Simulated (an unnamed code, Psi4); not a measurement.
Molecule: ethyl chloride, C2H5Cl (charge 0, singlet). SMILES: ClCC
Structure (B3LYP-D3(BJ)/def2-TZVP (unnamed code) minimum search):
```
C
H 1 1.0874
H 1 1.0874 2 109.04
C 1 1.5122 2 112.08 3 -124.70
H 4 1.0899 1 111.03 2 -58.14
H 4 1.0899 5 108.44 1 122.25
H 4 1.0932 5 108.41 6 117.50
Cl 1 1.8106 2 105.94 3 113.62
```

B3LYP/6-31G* beside other levels, property by property. Terms: non-relativistic; dispersion terms only where a functional's name holds one; no spin-orbit coupling; UHF or UKS for open shells; 6-31G* and kin with 6d, 5d where marked; atomisation electronic, to ground-state atoms; frozen cores in correlated levels; LANL2DZ with its own core potentials from Na on. CBS marks a two-point X^-3 extrapolation of the correlation energy; Hartree-Fock from the larger set. The bracket is a focal-point correction in the basis named. First-principles rows: single points at B3LYP-D3(BJ) geometries (unnamed code), with unscaled harmonic terms from B3LYP/6-31G* at its own minima, enthalpies of formation by atomisation with measured atoms.

Measured values: Active Thermochemical Tables 1.112 (ions: stationary electron), as tabulated in the package chemicals; Active Thermochemical Tables 1.112 (ions: stationary electron), as tabulated in the package chemicals; G2/97 table in ASE (Curtiss et al.); NIST CCCBDB, as tabulated in the package chemicals; they hold spin-orbit and core effects, anharmonicity. Coupled cluster (unnamed code) is a level with limits of its own, used here on species with T1 under 0.025 (0.045 for open shells) and stable references: (a) RI-MP2/CBS(aug-cc-pV(T+d)Z,aug-cc-pV(Q+d)Z)+[CCSD(T)-MP2]/aug-cc-pV(T+d)Z; (b) RI-MP2/CBS(cc-pV(T+d)Z,cc-pV(Q+d)Z)+[CCSD(T)-MP2]/cc-pV(T+d)Z.

```tsv
property	B3LYP/6-31G* (unnamed code)	PBE/6-31G* (unnamed code)	B3LYP/LANL2DZ (unnamed code)	wB97X-D/6-31G* (Psi4)	to compare with
C-Cl bond dissociation enthalpy at 298 K, to [CH2]C (C2H5) + Cl atom (kcal/mol)	79.7	86.5	68.3	84.1	84.5 measured
C-H bond dissociation enthalpy at 298 K, to [CH2]CCl + H atom (kcal/mol)	99.4	98.2	97.5	101.3	102.3 coupled cluster (b)
C-H bond dissociation enthalpy at 298 K, to C[CH]Cl + H atom (kcal/mol)	95.9	93.8	99.9	96.9	98.1 coupled cluster (b)
size of the dipole moment (D)	2.24	2.20	2.43	2.31	2.05 measured
enthalpy of formation at 298 K (kcal/mol)	-22.4	-37.9	-0.7	-26.8	-26.6 measured
atomisation energy (kcal/mol)	687.7	703.2	666.0	692.1	692.2 coupled cluster (a)
```

As the rows show:
- C-Cl bond dissociation enthalpy at 298 K, to [CH2]C (C2H5) + Cl atom: B3LYP/6-31G* lies 4.8 kcal/mol below the measured value.
- C-H bond dissociation enthalpy at 298 K, to [CH2]CCl + H atom: B3LYP/6-31G* lies 2.9 kcal/mol below coupled cluster.
- C-H bond dissociation enthalpy at 298 K, to C[CH]Cl + H atom: B3LYP/6-31G* lies 2.2 kcal/mol below coupled cluster.
- size of the dipole moment: B3LYP/6-31G* lies 0.19 D above the measured value.
- enthalpy of formation at 298 K: B3LYP/6-31G* lies 4.2 kcal/mol above the measured value.
- atomisation energy: B3LYP/6-31G* lies 4.5 kcal/mol below coupled cluster.

The properties are those with a value to compare with, at most eight drawn at random. No case is left out for the size of its miss. Left out are saddle points of the reference geometry, anions that the best level run finds unbound, excited spin states, species near biochemistry, cases with under five habitual levels, runs that failed or whose electronic state is in doubt, and table entries that another table contradicts.
